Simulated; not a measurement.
# SiPNH (doublet): correlated methods under varied settings

What do other methods and options give for SiPNH (doublet) at this geometry, and how long do they take?

The runs use an electronic-structure code, Gaussian basis; the settings change from run to run.

27 further runs of the same task are left out: 2 for a known fault of the program, 11 that didn't finish, 14 set aside as unsound or not needed. Runs told in other sessions of the task aren't counted.

### Step 1. The geometry

The geometry is a PBE0/def2-TZVP stationary point (not a proven minimum).

4 atoms, charge 0, spin multiplicity 2.

Atoms are counted from 1 here; the program's logs count them from 0.

Bond lengths: P1–N2 1.637 Å, P1–H4 1.435 Å, N2–Si3 1.581 Å. Angles: N2–P1–H4 98.3°, P1–N2–Si3 172.7°.

As a file:

```xyz
4
charge 0, multiplicity 2
P     0.0000   -0.0877    1.5208
N     0.0000    0.0680   -0.1090
Si    0.0000    0.0159   -1.6896
H     0.0000    1.3054    1.8631
```

### Step 2. CCSD/def2-mTZVP

Contents of in.yaml:

```yaml
crystal:
  periodic: [false, false, false]
  atoms:
    - {symbol: P, position_ang: [0.000000, -0.087651, 1.520772]}
    - {symbol: N, position_ang: [0.000000, 0.068024, -0.109044]}
    - {symbol: Si, position_ang: [0.000000, 0.015891, -1.689645]}
    - {symbol: H, position_ang: [0.000000, 1.305416, 1.863064]}
basis:
  gaussian: {orbitals: def2-mTZVP}
magnetization: {spin_polarized: true, initial_magnetization: 1}
hamiltonian: {xc: {name: PBE0}}
correlation: {method: ccsd, electrons: valence}
accuracy: high
```

On the command line:

```bash
$ dft run in.yaml --threads 1 --pin off --events-out ev --progress --plain --max-ram 2393MiB
```

Log (excerpt; [...] marks lines left out):

```text
Functional definition: PBE0
  name "PBE0"
  cite "Adamo & Barone, J. Chem. Phys. 110, 6158 (1999) doi:10.1063/1.478522"
  cite "Perdew, Burke & Ernzerhof, Phys. Rev. Lett. 77, 3865 (1996) doi:10.1103/PhysRevLett.77.3865"
  parent pbe
[...]
1138 factors; integrals over basis functions are off by at most 3.9e-9 eV
[...]
mean field -18663.31854766 eV, -685.8643061750 hartree, gradient 3.4e-8 eV, S^2 0.764339; 2 other end points of the search recorded, 0 dependent functions left out
11 core orbitals not correlated: weight in the atoms' cores, before any rotation towards them, 1.000 or more for the frozen orbitals, at most 0.000 for the correlated occupied ones
reference -18630.88966423 eV, -684.6725666898 hartree; 8, 7 occupied and 47, 48 virtual orbitals, 1138 factors
second order -9.91744762 eV of doubles, -0.31225916 eV of singles
cycle   1  -9.76871387 eV  change    4.5e-1 eV  update   1.3e-1
[...]
cycle  26  -10.34107520 eV  change   2.0e-10 eV  update   1.5e-9
Total energy: -18641.23073943 eV, -685.0525941940 hartree
```

Wall time 13 s (1 thread of Arm Neoverse V1, shared host); peak memory 0.29 GiB.

From the report: ⟨S²⟩ of the determinant 0.764 (pure doublet: 0.75); correlation -10.3411 eV; T1 0.014; largest double amplitude 0.07. The orbitals are Kohn-Sham ones, so correlation energy and T1 don't compare with those on Hartree-Fock orbitals.

### Step 3. BCCD(T) on ROHF/cc-pVDZ

Contents of in.yaml:

```yaml
crystal:
  periodic: [false, false, false]
  atoms:
    - {symbol: P, position_ang: [0.000000, -0.087651, 1.520772]}
    - {symbol: N, position_ang: [0.000000, 0.068024, -0.109044]}
    - {symbol: Si, position_ang: [0.000000, 0.015891, -1.689645]}
    - {symbol: H, position_ang: [0.000000, 1.305416, 1.863064]}
basis:
  gaussian: {orbitals: cc-pVDZ}
magnetization: {spin_polarized: false, initial_magnetization: 1}
correlation: {method: bccd_t, electrons: valence}
scf: {lower_state_search: full}
```

Launched as before.

Log (excerpt; [...] marks lines left out):

```text
Functional definition: HF
  name "HF"
  cite "Fock, Z. Phys. 61, 126 (1930) doi:10.1007/BF01340294"
  parent pbe
[...]
556 factors; integrals over basis functions are off by at most 1.4e-3 eV
[...]
mean field -18630.58937062 eV, -684.6615311033 hartree, gradient 4.8e-6 eV, S^2 0.750000; 10 other end points of the search recorded, 0 dependent functions left out
[...]
determinant -18630.58937062 eV, -684.6615311033 hartree, with singles and doubles -18640.84940994 eV, -685.0385805938 hartree
determinant -18628.12311671 eV, -684.5708979439 hartree, with singles and doubles -18638.24911512 eV, -684.9430215215 hartree
determinant -18627.54591706 eV, -684.5496862480 hartree, with singles and doubles -18638.16529163 eV, -684.9399410654 hartree
determinant -18627.14996588 eV, -684.5351353105 hartree, with singles and doubles -18637.75285107 eV, -684.9247841543 hartree
11 core orbitals not correlated: weight in the atoms' cores, before any rotation towards them, 1.000 or more for the frozen orbitals, at most 0.000 for the correlated occupied ones
reference -18630.58937062 eV, -684.6615311033 hartree; 8, 7 occupied and 36, 37 virtual orbitals, 556 factors
second order -9.45217798 eV of doubles, -0.07497229 eV of singles
cycle   1  -10.20764009 eV  change    5.2e-2 eV  update   2.9e-2
[...]
cycle  11  -10.22821473 eV  change   -9.7e-6 eV  update   1.3e-5
perturbative correction -0.49588550 eV, -0.0182234558 hartree
Total energy: -18641.31347084 eV, -685.0556345174 hartree
```

Wall time 9 s (1 thread of Arm Neoverse V1, shared host).

From the report: correlation -10.7241 eV; largest double amplitude 0.07.

### Step 4. CISD/6-31++G**

in.yaml: that of step 3 with these lines changed.

```diff
@@ -8,5 +8,4 @@
 basis:
-  gaussian: {orbitals: cc-pVDZ}
+  gaussian: {orbitals: "6-31++G**"}
 magnetization: {spin_polarized: false, initial_magnetization: 1}
-correlation: {method: bccd_t, electrons: valence}
-scf: {lower_state_search: full}
+correlation: {active_space: {ras: {orbitals: [7, 1, 52], electrons: 15, max_holes: 2, max_particles: 2}, fixed_orbitals: true}}
```

The command is unchanged.

Log:

```text
Functional definition: HF
  name "HF"
  cite "Fock, Z. Phys. 61, 126 (1930) doi:10.1007/BF01340294"
  parent pbe
  exchange = exact_x
  correlation = 0
619 factors; integrals over basis functions are off by at most 1.3e-3 eV
mean field evaluation 1: about -18626.0509 eV, gradient 4.0e1 eV
mean field evaluation 2: about -18626.1013 eV, gradient 4.0e1 eV
mean field evaluation 4: about -18629.8469 eV, gradient 4.0e0 eV
mean field evaluation 8: about -18629.9474 eV, gradient 3.9e-1 eV
mean field -18629.94904521 eV, -684.6379995784 hartree, gradient 4.5e-6 eV, S^2 0.750000; 0 other end points of the search recorded, 0 dependent functions left out
reference -18629.94904521 eV, -684.6379995784 hartree; 19, 18 occupied and 52, 53 virtual orbitals, 619 factors
state -18638.83937181 eV, -684.9647130550 hartree
Total energy: -18638.83937181 eV, -684.9647130550 hartree
```

It took 39 s on 1 thread of Arm Neoverse V1, shared host.

From the report: 184,562 determinants.

### Step 5. HF (ROHF)/cc-pVDZ

in.yaml: that of step 4 with these lines changed.

```diff
@@ -8,4 +8,5 @@
 basis:
-  gaussian: {orbitals: "6-31++G**"}
+  gaussian: {orbitals: cc-pVDZ}
 magnetization: {spin_polarized: false, initial_magnetization: 1}
-correlation: {active_space: {ras: {orbitals: [7, 1, 52], electrons: 15, max_holes: 2, max_particles: 2}, fixed_orbitals: true}}
+hamiltonian: {xc: hf, pseudopotentials: {relativity: scalar}}
+output: {orbitals: {seedname: orbitals}}
```

Launched as before.

Log:

```text
Functional definition: HF
  name "HF"
  cite "Fock, Z. Phys. 61, 126 (1930) doi:10.1007/BF01340294"
  parent pbe
  exchange = exact_x
  correlation = 0
556 factors; integrals over basis functions are off by at most 1.4e-3 eV
mean field evaluation 1: about -18663.2236 eV, gradient 3.2e1 eV
mean field evaluation 2: about -18663.2694 eV, gradient 3.2e1 eV
mean field evaluation 4: about -18665.8686 eV, gradient 3.3e0 eV
mean field evaluation 8: about -18665.9433 eV, gradient 3.0e-1 eV
mean field evaluation 16: about -18589.2332 eV, gradient 5.5e1 eV
mean field -18665.94457241 eV, -685.9608108046 hartree, gradient 2.7e-5 eV, S^2 0.750000; 0 other end points of the search recorded, 0 dependent functions left out
reference -18665.94457241 eV, -685.9608108046 hartree; 19, 18 occupied and 36, 37 virtual orbitals, 556 factors
Total energy: -18665.94457241 eV, -685.9608108046 hartree
Relativity: scalar
```

Wall time 0.63 s (1 thread of Arm Neoverse V1, shared host).

### Step 6. HF (ROHF)/def2-SVP

in.yaml: that of step 5 with these lines changed.

```diff
@@ -8,5 +8,6 @@
 basis:
-  gaussian: {orbitals: cc-pVDZ}
+  gaussian: {orbitals: def2-SVP}
 magnetization: {spin_polarized: false, initial_magnetization: 1}
-hamiltonian: {xc: hf, pseudopotentials: {relativity: scalar}}
-output: {orbitals: {seedname: orbitals}}
+hamiltonian: {xc: hf}
+accuracy: high
+output: {forces: true, orbitals: {seedname: orbitals}}
```

Launched as before.

Log (excerpt; [...] marks lines left out):

```text
Functional definition: HF
  name "HF"
  cite "Fock, Z. Phys. 61, 126 (1930) doi:10.1007/BF01340294"
  parent pbe
[...]
1031 factors; integrals over basis functions are off by at most 3.9e-9 eV
[...]
mean field -18624.00037850 eV, -684.4193901091 hartree, gradient 2.0e-8 eV, S^2 0.750000; 1 other end points of the search recorded, 0 dependent functions left out
[...]
reference -18624.00037850 eV, -684.4193901091 hartree; 19, 18 occupied and 36, 37 virtual orbitals, 1031 factors
Total energy: -18624.00037850 eV, -684.4193901091 hartree
Atom 0 at     0.000000    -0.087651     1.520772 Å, force    -0.000000     0.262725     0.980919 eV/Å
Atom 1 at     0.000000     0.068024    -0.109044 Å, force    -0.000000    -0.101456    -2.562524 eV/Å
Atom 2 at     0.000000     0.015891    -1.689645 Å, force     0.000000     0.077449     1.527198 eV/Å
Atom 3 at     0.000000     1.305416     1.863064 Å, force     0.000000    -0.238718     0.054406 eV/Å
Dipole moment:    -0.000000     0.084269    -0.429789 e Å
```

Wall time 1.5 s (1 thread of Arm Neoverse V1, shared host).

### Step 7. BCCD/STO-3G

Contents of in.yaml:

```yaml
crystal:
  periodic: [false, false, false]
  atoms:
    - {symbol: P, position_ang: [0.000000, -0.087651, 1.520772]}
    - {symbol: N, position_ang: [0.000000, 0.068024, -0.109044]}
    - {symbol: Si, position_ang: [0.000000, 0.015891, -1.689645]}
    - {symbol: H, position_ang: [0.000000, 1.305416, 1.863064]}
basis:
  gaussian: {orbitals: STO-3G}
magnetization: {spin_polarized: true, initial_magnetization: 1}
hamiltonian: {xc: {name: PBE}, pseudopotentials: {relativity: scalar}}
correlation: {method: bccd, electrons: outside_noble_gas}
output: {forces: true}
```

Launched as before.

Log (excerpt; [...] marks lines left out):

```text
Functional definition: PBE
  name "PBE"
  cite "Perdew, Burke & Ernzerhof, Phys. Rev. Lett. 77, 3865 (1996) doi:10.1103/PhysRevLett.77.3865"
  parent pbe
[...]
269 factors; integrals over basis functions are off by at most 2.0e-5 eV
[...]
mean field -18474.26429141 eV, -678.9166904031 hartree, gradient 2.8e-6 eV, S^2 0.755356; 0 other end points of the search recorded, 0 dependent functions left out
11 core orbitals not correlated: weight in the atoms' cores, before any rotation towards them, 0.999 or more for the frozen orbitals, at most 0.000 for the correlated occupied ones
reference -18445.72595426 eV, -677.8679258570 hartree; 8, 7 occupied and 5, 6 virtual orbitals, 269 factors
second order -4.81486319 eV of doubles, -0.38560185 eV of singles
cycle   1  -4.30575711 eV  change    8.5e-1 eV  update   2.0e-1
[...]
cycle  15  -5.06195698 eV  change    3.2e-6 eV  update   1.7e-6
WARN: the results are in doubt because among natural orbitals full CI differs from the method by -0.256 eV
[...]
Total energy: -18450.78791124 eV, -678.0539493450 hartree
Relativity: scalar
Atom 0 at     0.000000    -0.087651     1.520772 Å, force     0.000000    -0.463175     2.478537 eV/Å
Atom 1 at     0.000000     0.068024    -0.109044 Å, force    -0.000000     0.277571    -3.792524 eV/Å
Atom 2 at     0.000000     0.015891    -1.689645 Å, force     0.000000     0.094386     1.523225 eV/Å
Atom 3 at     0.000000     1.305416     1.863064 Å, force     0.000000     0.091218    -0.209238 eV/Å
Dipole moment:    -0.000000     0.032465    -0.008699 e Å
In doubt: among natural orbitals full CI differs from the method by -0.256 eV
```

Run time: 2.4 s. Hardware: 1 thread of Arm Neoverse V1, shared host.

From the report: ⟨S²⟩ of the determinant 0.755 (pure doublet: 0.75); correlation -5.0620 eV; largest double amplitude 0.09. The program marks this result as in doubt; its last lines say why.

### Step 8. CCSDTQ on ROHF/STO-3G

Contents of in.yaml:

```yaml
crystal:
  periodic: [false, false, false]
  atoms:
    - {symbol: P, position_ang: [0.000000, -0.087651, 1.520772]}
    - {symbol: N, position_ang: [0.000000, 0.068024, -0.109044]}
    - {symbol: Si, position_ang: [0.000000, 0.015891, -1.689645]}
    - {symbol: H, position_ang: [0.000000, 1.305416, 1.863064]}
basis:
  gaussian: {orbitals: STO-3G, point_charges: [{charge: 0.50, position_ang: [2.519, 0.869, -0.550]}]}
magnetization: {spin_polarized: false, initial_magnetization: 1}
correlation: {method: ccsdtq, electrons: outside_noble_gas}
scf: {lower_state_search: full}
```

The command is unchanged.

Log (excerpt; [...] marks lines left out):

```text
Functional definition: HF
  name "HF"
  cite "Fock, Z. Phys. 61, 126 (1930) doi:10.1007/BF01340294"
  parent pbe
[...]
422 factors; integrals over basis functions are off by at most 2.7e-8 eV
[...]
mean field -18415.90511981 eV, -676.7720304042 hartree, gradient 8.6e-7 eV, S^2 0.750000; 8 other end points of the search recorded, 0 dependent functions left out
[...]
determinant -18415.90511981 eV, -676.7720304042 hartree, with singles and doubles -18420.58908760 eV, -676.9441630456 hartree
determinant -18412.42803125 eV, -676.6442497565 hartree, with singles and doubles -18416.85924707 eV, -676.8070939343 hartree
11 core orbitals not correlated: weight in the atoms' cores, before any rotation towards them, 1.000 or more for the frozen orbitals, at most 0.000 for the correlated occupied ones
reference -18415.90511981 eV, -676.7720304042 hartree; 8, 7 occupied and 5, 6 virtual orbitals, 422 factors
second order -4.38488544 eV of doubles, -0.03385203 eV of singles
cycle   1  -4.07881601 eV  change    3.4e-1 eV  update   2.0e-1
[...]
cycle  22  -5.01726936 eV  change   -7.6e-7 eV  update   1.2e-6
Total energy: -18420.92238917 eV, -676.9564116523 hartree
```

Run time: 37 s. Hardware: 1 thread of Arm Neoverse V1, shared host; peak memory 0.26 GiB.

From the report: correlation -5.0173 eV; T1 0.031; largest double amplitude 0.10.

### Step 9. BCCD(T) on UHF/cc-pVDZ

Contents of in.yaml:

```yaml
crystal:
  periodic: [false, false, false]
  atoms:
    - {symbol: P, position_ang: [0.000000, -0.087651, 1.520772]}
    - {symbol: N, position_ang: [0.000000, 0.068024, -0.109044]}
    - {symbol: Si, position_ang: [0.000000, 0.015891, -1.689645]}
    - {symbol: H, position_ang: [0.000000, 1.305416, 1.863064]}
basis:
  gaussian: {orbitals: cc-pVDZ}
magnetization: {spin_polarized: true, initial_magnetization: 1}
correlation: {method: bccd_t, electrons: outside_noble_gas}
```

The command is unchanged.

Log (excerpt; [...] marks lines left out):

```text
Functional definition: HF
  name "HF"
  cite "Fock, Z. Phys. 61, 126 (1930) doi:10.1007/BF01340294"
  parent pbe
[...]
556 factors; integrals over basis functions are off by at most 1.4e-3 eV
[...]
mean field -18630.78325551 eV, -684.6686562416 hartree, gradient 3.0e-6 eV, S^2 0.856894; 10 other end points of the search recorded, 0 dependent functions left out
determinant -18630.78325551 eV, -684.6686562416 hartree, with singles and doubles -18640.85568223 eV, -685.0388110962 hartree
determinant -18628.28224366 eV, -684.5767457513 hartree, with singles and doubles -18638.21227640 eV, -684.9416677235 hartree
determinant -18628.23033669 eV, -684.5748382055 hartree, with singles and doubles -18638.25049164 eV, -684.9430721078 hartree
determinant -18628.01150096 eV, -684.5667961407 hartree, with singles and doubles -18637.04694308 eV, -684.8988425141 hartree
11 core orbitals not correlated: weight in the atoms' cores, before any rotation towards them, 1.000 or more for the frozen orbitals, at most 0.000 for the correlated occupied ones
reference -18630.78325551 eV, -684.6686562416 hartree; 8, 7 occupied and 36, 37 virtual orbitals, 556 factors
second order -9.20326194 eV of doubles, -0.00000000 eV of singles
cycle   1  -10.01599012 eV  change    5.6e-2 eV  update   2.1e-2
[...]
cycle  12  -10.03444590 eV  change    9.3e-6 eV  update   1.4e-5
perturbative correction -0.49586867 eV, -0.0182228374 hartree
Total energy: -18641.31357008 eV, -685.0556381644 hartree
```

Wall time 12 s (1 thread of Arm Neoverse V1, shared host).

From the report: ⟨S²⟩ of the determinant 0.857 (pure doublet: 0.75); correlation -10.5303 eV; largest double amplitude 0.07.

### Step 10. CCSD(T) on UHF/cc-pVDZ

in.yaml: that of step 9 with these lines changed.

```diff
@@ -10,2 +10,4 @@
 magnetization: {spin_polarized: true, initial_magnetization: 1}
-correlation: {method: bccd_t, electrons: outside_noble_gas}
+hamiltonian: {pseudopotentials: {relativity: scalar}}
+correlation: {method: ccsd_t, electrons: outside_noble_gas}
+accuracy: high
```

Launched as before.

Log (excerpt; [...] marks lines left out):

```text
Functional definition: HF
  name "HF"
  cite "Fock, Z. Phys. 61, 126 (1930) doi:10.1007/BF01340294"
  parent pbe
[...]
1161 factors; integrals over basis functions are off by at most 3.7e-9 eV
[...]
mean field -18666.13905507 eV, -685.9679579103 hartree, gradient 4.0e-8 eV, S^2 0.858155; 9 other end points of the search recorded, 0 dependent functions left out
determinant -18666.13905507 eV, -685.9679579103 hartree, with singles and doubles -18676.21789861 eV, -686.3383485787 hartree
determinant -18663.63965106 eV, -685.8761065070 hartree, with singles and doubles -18673.57346928 eV, -686.2411675935 hartree
determinant -18663.58569815 eV, -685.8741237744 hartree, with singles and doubles -18673.61235105 eV, -686.2425964719 hartree
determinant -18663.37294677 eV, -685.8663053053 hartree, with singles and doubles -18672.41125964 eV, -686.1984571769 hartree
11 core orbitals not correlated: weight in the atoms' cores, before any rotation towards them, 1.000 or more for the frozen orbitals, at most 0.000 for the correlated occupied ones
reference -18666.13905507 eV, -685.9679579103 hartree; 8, 7 occupied and 36, 37 virtual orbitals, 1161 factors
second order -9.20985008 eV of doubles, -0.00000000 eV of singles
cycle   1  -10.07848359 eV  change    3.6e-4 eV  update   2.3e-3
[...]
cycle  23  -10.08027151 eV  change  -5.8e-10 eV  update  6.4e-10
perturbative correction -0.44621214 eV, -0.0163979937 hartree
Total energy: -18676.66553872 eV, -686.3547990495 hartree
Relativity: scalar
```

Run time: 22 s. Hardware: 1 thread of Arm Neoverse V1, shared host.

From the report: ⟨S²⟩ of the determinant 0.858 (pure doublet: 0.75); correlation -10.5265 eV; T1 0.032; largest double amplitude 0.07.

### Step 11. All runs side by side

Where basis and cores are those of an earlier UCCSDT(Q)/cc-pVDZ run (-18641.3948 eV), and the records show the same count of frozen orbitals and kind of state, the miss against it is given; a blank cell means that this couldn't be shown. † marks a result that the program doubts.

| level | correlated | functions | energy (eV) | from UCCSDT(Q) (meV) | time |
| --- | --- | --- | --- | --- | --- |
| CCSD/def2-mTZVP (on PBE0 orbitals) | valence | 66 | -18641.2307 |  | 13 s |
| BCCD(T) on ROHF/cc-pVDZ | valence | 55 | -18641.3135 | 81.4 | 9 s |
| CISD/6-31++G** | outside noble gas | 71 | -18638.8394 |  | 39 s |
| HF (ROHF)/cc-pVDZ (relativity set) |  | 55 | -18665.9446 |  | 0.63 s |
| HF (ROHF)/def2-SVP |  | 55 | -18624.0004 |  | 1.5 s |
| BCCD/STO-3G (on PBE orbitals, relativity set) † | outside noble gas | 24 | -18450.7879 |  | 2.4 s |
| CCSDTQ on ROHF/STO-3G (beside a point charge) | outside noble gas | 24 | -18420.9224 |  | 37 s |
| BCCD(T) on UHF/cc-pVDZ | outside noble gas | 55 | -18641.3136 | 81.3 | 12 s |
| CCSD(T) on UHF/cc-pVDZ (relativity set) | outside noble gas | 55 | -18676.6655 |  | 22 s |

### Step 12. Results

| quantity | value |
| --- | --- |
| runs | 9 |
| quickest | HF (ROHF)/cc-pVDZ (relativity set), 0.63 s |
| slowest | CISD/6-31++G**, 39 s |

Total energies in different bases, with other cores or another treatment of relativity can't be set against each other. CISD/6-31++G** took 62 times as long as HF (ROHF)/cc-pVDZ (relativity set); the jobs differ in more than the method. Among the correlated runs with a miss given, it spans +81 to +81 meV.
